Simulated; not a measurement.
# The cluster B4+ (doublet): Born-Oppenheimer dynamics

Aim: follow the cluster B4+ (doublet) for 15 steps with a Nosé-Hoover thermostat (1000 K) and see how far bonds stretch and how energy moves between motion and potential.

Program: an electronic-structure code, Gaussian basis. Level of theory: r2SCAN/def2-SVP with D3(BJ) dispersion. These are calculated values, not measurements.

### 1 The relaxed structure

The structure was relaxed beforehand with B3LYP-D4 in a triple-zeta def2 set.

4 atoms, charge 1, spin multiplicity 2.

Atoms are counted from 1 here; the program's logs count them from 0.

Bond lengths: B1–B3 1.544 Å, B1–B4 1.544 Å, B2–B3 1.544 Å, B2–B4 1.544 Å. Angles: B3–B1–B4 90.0°, B3–B2–B4 90.0°, B1–B3–B2 90.0°, B1–B4–B2 90.0°.

### 2 Dynamics

The input, in.yaml:

```yaml
crystal:
  periodic: [false, false, false]
  atoms:
    - {symbol: B, position_ang: [-0.525918, -0.955710, 0.043330]}
    - {symbol: B, position_ang: [0.525907, 0.955709, -0.043445]}
    - {symbol: B, position_ang: [-0.954555, 0.527130, 0.040876]}
    - {symbol: B, position_ang: [0.954555, -0.527130, -0.040770]}
basis:
  gaussian: {orbitals: def2-SVP}
total_charge: 1
magnetization: {spin_polarized: true, initial_magnetization: 1}
hamiltonian: {xc: {name: r2SCAN}, dispersion: d3bj}
md: {timestep: 2 fs, n_steps: 15, ensemble: nvt_nose_hoover, temperature: 1000, initial_velocities: maxwell_boltzmann, seed: 714}
scf: {omitted_lower_state_checks: [starts]}
```

Launch:

```sh
> dft run in.yaml --threads 4 --pin off --events-out ev --progress --plain --max-ram 3916MiB
```

Log:

```text
Warning: the engine holds no damping parameters fitted to this dispersion correction and functional, so the run takes those fitted to r2scan beside the three-body term, which d3bj leaves out (hamiltonian.dispersion, under Limitations)
Functional definition: r2SCAN
  name "r2SCAN"
  cite "Furness, Kaplan, Ning, Perdew & Sun, J. Phys. Chem. Lett. 11, 8208 (2020) doi:10.1021/acs.jpclett.0c02405"
  cite "Furness, Kaplan, Ning, Perdew & Sun, J. Phys. Chem. Lett. 11, 9248 (2020) doi:10.1021/acs.jpclett.0c03077"
  parent r2scan
  parameter k0 = 0.174
  parameter k1 = 0.065
  parameter a1 = 4.9479
  exchange = r2scan_x(k0 = k0, k1 = k1, a1 = a1)
  correlation = r2scan_c
these checks for a lower state are left out or cut short: starts
616 factors; their error is unknown
mean field evaluation 1: about -2675.1950 eV, gradient 3.5e1 eV
mean field evaluation 2: about -2675.0478 eV, gradient 3.4e1 eV
mean field evaluation 4: about -2684.0772 eV, gradient 2.3e-1 eV
mean field evaluation 8: about -2684.0543 eV, gradient 1.2e-1 eV
mean field evaluation 16: about -2684.0544 eV, gradient 3.8e-5 eV
mean field -2684.05437677 eV, -98.6371790289 hartree, gradient 3.8e-5 eV, S^2 0.768137; 0 other end points of the search recorded, 0 dependent functions left out
the calculation of the forces begins
reference -2684.05438773 eV, -98.6371794317 hartree; 10, 9 occupied and 46, 47 virtual orbitals, 616 factors
md step     0: t =     0.00 fs  T =  1000.0 K  F+E_penalty+E_count = -2684.07693033 eV  E_kin = 0.258520 eV  conserved = -2683.81841033 eV  (35 SCF iters)
these checks for a lower state are left out or cut short: starts, cluster_reference, orbital_swaps, neighbouring_geometries, increment
616 factors; their error is unknown
mean field -2683.97342147 eV, -98.6342039766 hartree, gradient 1.9e-5 eV, S^2 0.767849; 0 other end points of the search recorded, 0 dependent functions left out
the calculation of the forces begins
reference -2683.97343246 eV, -98.6342043802 hartree; 10, 9 occupied and 46, 47 virtual orbitals, 616 factors
md step     1: t =     2.00 fs  T =   696.1 K  F+E_penalty+E_count = -2683.99542540 eV  E_kin = 0.179965 eV  conserved = -2683.81546590 eV  (44 SCF iters)
these checks for a lower state are left out or cut short: starts, cluster_reference, orbital_swaps, neighbouring_geometries, increment
616 factors; their error is unknown
mean field -2683.85124115 eV, -98.6297139326 hartree, gradient 1.5e-5 eV, S^2 0.767862; 0 other end points of the search recorded, 0 dependent functions left out
the calculation of the forces begins
reference -2683.85125215 eV, -98.6297143370 hartree; 10, 9 occupied and 46, 47 virtual orbitals, 616 factors
md step     2: t =     4.00 fs  T =   252.4 K  F+E_penalty+E_count = -2683.87289027 eV  E_kin = 0.065244 eV  conserved = -2683.80768054 eV  (42 SCF iters)
these checks for a lower state are left out or cut short: starts, cluster_reference, orbital_swaps, neighbouring_geometries, increment
616 factors; their error is unknown
mean field evaluation 32: about -2683.8293 eV, gradient 4.1e-3 eV
mean field -2683.80453649 eV, -98.6279975681 hartree, gradient 2.4e-5 eV, S^2 0.768065; 0 other end points of the search recorded, 0 dependent functions left out
the calculation of the forces begins
reference -2683.80454750 eV, -98.6279979726 hartree; 10, 9 occupied and 46, 47 virtual orbitals, 616 factors
md step     3: t =     6.00 fs  T =    85.7 K  F+E_penalty+E_count = -2683.82619750 eV  E_kin = 0.022159 eV  conserved = -2683.80410689 eV  (42 SCF iters)
these checks for a lower state are left out or cut short: starts, cluster_reference, orbital_swaps, neighbouring_geometries, increment
616 factors; their error is unknown
mean field -2683.88412423 eV, -98.6309223636 hartree, gradient 2.4e-5 eV, S^2 0.768355; 0 other end points of the search recorded, 0 dependent functions left out
the calculation of the forces begins
reference -2683.88413523 eV, -98.6309227676 hartree; 10, 9 occupied and 46, 47 virtual orbitals, 616 factors
md step     4: t =     8.00 fs  T =   372.8 K  F+E_penalty+E_count = -2683.90615117 eV  E_kin = 0.096379 eV  conserved = -2683.80993841 eV  (43 SCF iters)
these checks for a lower state are left out or cut short: starts, cluster_reference, orbital_swaps, neighbouring_geometries, increment
616 factors; their error is unknown
mean field -2684.00646657 eV, -98.6354183615 hartree, gradient 1.9e-5 eV, S^2 0.768721; 0 other end points of the search recorded, 0 dependent functions left out
the calculation of the forces begins
reference -2684.00647754 eV, -98.6354187646 hartree; 10, 9 occupied and 46, 47 virtual orbitals, 616 factors
md step     5: t =    10.00 fs  T =   822.0 K  F+E_penalty+E_count = -2684.02902503 eV  E_kin = 0.212514 eV  conserved = -2683.81699630 eV  (46 SCF iters)
these checks for a lower state are left out or cut short: starts, cluster_reference, orbital_swaps, neighbouring_geometries, increment
616 factors; their error is unknown
mean field -2684.06256734 eV, -98.6374800269 hartree, gradient 1.2e-5 eV, S^2 0.769254; 0 other end points of the search recorded, 0 dependent functions left out
the calculation of the forces begins
reference -2684.06257829 eV, -98.6374804291 hartree; 10, 9 occupied and 46, 47 virtual orbitals, 616 factors
md step     6: t =    12.00 fs  T =  1038.6 K  F+E_penalty+E_count = -2684.08562105 eV  E_kin = 0.268508 eV  conserved = -2683.81812804 eV  (48 SCF iters)
these checks for a lower state are left out or cut short: starts, cluster_reference, orbital_swaps, neighbouring_geometries, increment
616 factors; their error is unknown
mean field evaluation 64: about -2684.0244 eV, gradient 1.9e-5 eV
mean field -2684.02438663 eV, -98.6360769116 hartree, gradient 2.0e-5 eV, S^2 0.770043; 0 other end points of the search recorded, 0 dependent functions left out
the calculation of the forces begins
reference -2684.02439757 eV, -98.6360773135 hartree; 10, 9 occupied and 46, 47 virtual orbitals, 616 factors
md step     7: t =    14.00 fs  T =   907.3 K  F+E_penalty+E_count = -2684.04780342 eV  E_kin = 0.234561 eV  conserved = -2683.81481445 eV  (49 SCF iters)
these checks for a lower state are left out or cut short: starts, cluster_reference, orbital_swaps, neighbouring_geometries, increment
616 factors; their error is unknown
mean field -2683.93398030 eV, -98.6327545401 hartree, gradient 2.5e-5 eV, S^2 0.771056; 0 other end points of the search recorded, 0 dependent functions left out
the calculation of the forces begins
reference -2683.93399124 eV, -98.6327549423 hartree; 10, 9 occupied and 46, 47 virtual orbitals, 616 factors
md step     8: t =    16.00 fs  T =   575.6 K  F+E_penalty+E_count = -2683.95761489 eV  E_kin = 0.148795 eV  conserved = -2683.81083309 eV  (52 SCF iters)
these checks for a lower state are left out or cut short: starts, cluster_reference, orbital_swaps, neighbouring_geometries, increment
616 factors; their error is unknown
mean field -2683.84993093 eV, -98.6296657827 hartree, gradient 2.0e-5 eV, S^2 0.772083; 0 other end points of the search recorded, 0 dependent functions left out
the calculation of the forces begins
reference -2683.84994189 eV, -98.6296661856 hartree; 10, 9 occupied and 46, 47 virtual orbitals, 616 factors
md step     9: t =    18.00 fs  T =   262.3 K  F+E_penalty+E_count = -2683.87363972 eV  E_kin = 0.067817 eV  conserved = -2683.80811944 eV  (56 SCF iters)
these checks for a lower state are left out or cut short: starts, cluster_reference, orbital_swaps, neighbouring_geometries, increment
616 factors; their error is unknown
mean field -2683.81481224 eV, -98.6283751948 hartree, gradient 2.5e-5 eV, S^2 0.772791; 0 other end points of the search recorded, 0 dependent functions left out
the calculation of the forces begins
reference -2683.81482322 eV, -98.6283755984 hartree; 10, 9 occupied and 46, 47 virtual orbitals, 616 factors
md step    10: t =    20.00 fs  T =   130.8 K  F+E_penalty+E_count = -2683.83843292 eV  E_kin = 0.033823 eV  conserved = -2683.80706897 eV  (53 SCF iters)
these checks for a lower state are left out or cut short: starts, cluster_reference, orbital_swaps, neighbouring_geometries, increment
616 factors; their error is unknown
mean field -2683.84568292 eV, -98.6295096714 hartree, gradient 2.5e-5 eV, S^2 0.772911; 0 other end points of the search recorded, 0 dependent functions left out
the calculation of the forces begins
reference -2683.84569392 eV, -98.6295100757 hartree; 10, 9 occupied and 46, 47 virtual orbitals, 616 factors
md step    11: t =    22.00 fs  T =   247.3 K  F+E_penalty+E_count = -2683.86900336 eV  E_kin = 0.063936 eV  conserved = -2683.80772073 eV  (53 SCF iters)
these checks for a lower state are left out or cut short: starts, cluster_reference, orbital_swaps, neighbouring_geometries, increment
616 factors; their error is unknown
mean field evaluation 96: about -2683.9321 eV, gradient 6.6e-2 eV
mean field -2683.93213122 eV, -98.6326865878 hartree, gradient 2.5e-5 eV, S^2 0.772449; 0 other end points of the search recorded, 0 dependent functions left out
the calculation of the forces begins
reference -2683.93214224 eV, -98.6326869926 hartree; 10, 9 occupied and 46, 47 virtual orbitals, 616 factors
md step    12: t =    24.00 fs  T =   571.8 K  F+E_penalty+E_count = -2683.95486893 eV  E_kin = 0.147820 eV  conserved = -2683.81018597 eV  (52 SCF iters)
these checks for a lower state are left out or cut short: starts, cluster_reference, orbital_swaps, neighbouring_geometries, increment
616 factors; their error is unknown
mean field -2684.03535084 eV, -98.6364798389 hartree, gradient 1.8e-5 eV, S^2 0.771674; 0 other end points of the search recorded, 0 dependent functions left out
the calculation of the forces begins
reference -2684.03536187 eV, -98.6364802441 hartree; 10, 9 occupied and 46, 47 virtual orbitals, 616 factors
md step    13: t =    26.00 fs  T =   956.0 K  F+E_penalty+E_count = -2684.05721659 eV  E_kin = 0.247142 eV  conserved = -2683.81417935 eV  (50 SCF iters)
these checks for a lower state are left out or cut short: starts, cluster_reference, orbital_swaps, neighbouring_geometries, increment
616 factors; their error is unknown
mean field -2684.09538106 eV, -98.6386859088 hartree, gradient 1.8e-5 eV, S^2 0.770946; 0 other end points of the search recorded, 0 dependent functions left out
the calculation of the forces begins
reference -2684.09539211 eV, -98.6386863148 hartree; 10, 9 occupied and 46, 47 virtual orbitals, 616 factors
these checks for a lower state are left out or cut short: starts
616 factors; their error is unknown
mean field -2684.09538106 eV, -98.6386859088 hartree, gradient 1.8e-5 eV, S^2 0.770946; 0 other end points of the search recorded, 0 dependent functions left out
the calculation of the forces begins
reference -2684.09539211 eV, -98.6386863148 hartree; 10, 9 occupied and 46, 47 virtual orbitals, 616 factors
md step    14: t =    28.00 fs  T =  1175.4 K  F+E_penalty+E_count = -2684.11628806 eV  E_kin = 0.303854 eV  conserved = -2683.81790588 eV  (26 SCF iters)
these checks for a lower state are left out or cut short: starts, cluster_reference, orbital_swaps, neighbouring_geometries, increment
616 factors; their error is unknown
mean field -2684.06171233 eV, -98.6374486057 hartree, gradient 1.3e-5 eV, S^2 0.770545; 0 other end points of the search recorded, 0 dependent functions left out
the calculation of the forces begins
reference -2684.06172341 eV, -98.6374490128 hartree; 10, 9 occupied and 46, 47 virtual orbitals, 616 factors
these checks for a lower state are left out or cut short: starts
616 factors; their error is unknown
mean field -2684.06171233 eV, -98.6374486057 hartree, gradient 1.3e-5 eV, S^2 0.770545; 0 other end points of the search recorded, 0 dependent functions left out
the calculation of the forces begins
reference -2684.06172341 eV, -98.6374490128 hartree; 10, 9 occupied and 46, 47 virtual orbitals, 616 factors
md step    15: t =    30.00 fs  T =  1048.6 K  F+E_penalty+E_count = -2684.08188496 eV  E_kin = 0.271077 eV  conserved = -2683.81768498 eV  (25 SCF iters)
Total energy: -2684.08189604 eV, -98.6381903435 hartree
Atom 0 at    -0.569214    -1.036974     0.051777 Å, force    -0.225531    -0.346881     0.004708 eV/Å
Atom 1 at     0.558116     1.016413    -0.041298 Å, force     0.992864     1.709003    -0.080648 eV/Å
Atom 2 at    -0.866645     0.492367     0.032057 Å, force    -1.110011    -0.331997     0.069828 eV/Å
Atom 3 at     0.877733    -0.471807    -0.042544 Å, force     0.342679    -1.030125     0.006111 eV/Å
Dipole moment:    -0.004484    -0.008280     0.000665 e Å
Checks for a lower state left out: starts
```

Run time: 17 s. Hardware: 4 threads of Arm Neoverse V1, shared host.

### 3 The trajectory

Step by step, with energies from the first frame:

```csv
time (fs),T (K),potential (meV),conserved (meV),B2–B4 (Å)
0.0,1000,0.0,0.00,1.544
2.0,696,81.5,2.94,1.492
4.0,252,204.0,10.73,1.455
6.0,86,250.7,14.30,1.445
8.0,373,170.8,8.47,1.463
10.0,822,47.9,1.41,1.506
12.0,1039,-8.7,0.28,1.560
14.0,907,29.1,3.60,1.615
16.0,576,119.3,7.58,1.662
18.0,262,203.3,10.29,1.693
20.0,131,238.5,11.34,1.706
22.0,247,207.9,10.69,1.699
24.0,572,122.1,8.22,1.673
26.0,956,19.7,4.23,1.631
28.0,1175,-39.4,0.50,1.578
30.0,1049,-5.0,0.72,1.522
```

Positions (Å) and forces (eV/Å) at 30.0 fs:

```xyz
4

B    -0.569   -1.037    0.052   -0.226   -0.347    0.005
B     0.558    1.016   -0.041    0.993    1.709   -0.081
B    -0.867    0.492    0.032   -1.110   -0.332    0.070
B     0.878   -0.472   -0.043    0.343   -1.030    0.006
```

### 4 Summary of results

```
                              quantity                           value
                                length              15 steps of 2.0 fs
     temperature, first and last frame                    1000, 1049 K
              temperature, second half  mean 621 K, from 131 to 1175 K
                swing of the potential                         290 meV
largest change of the conserved energy                       14.30 meV
                        range of B2–B4                1.445 to 1.706 Å
```

**Reading.** The conserved energy moves by 14.30 meV, 4.9 % of the potential's swing. B2–B4 swings most, by 0.26 Å; no bond breaks. A run of 30 fs gives no averages.
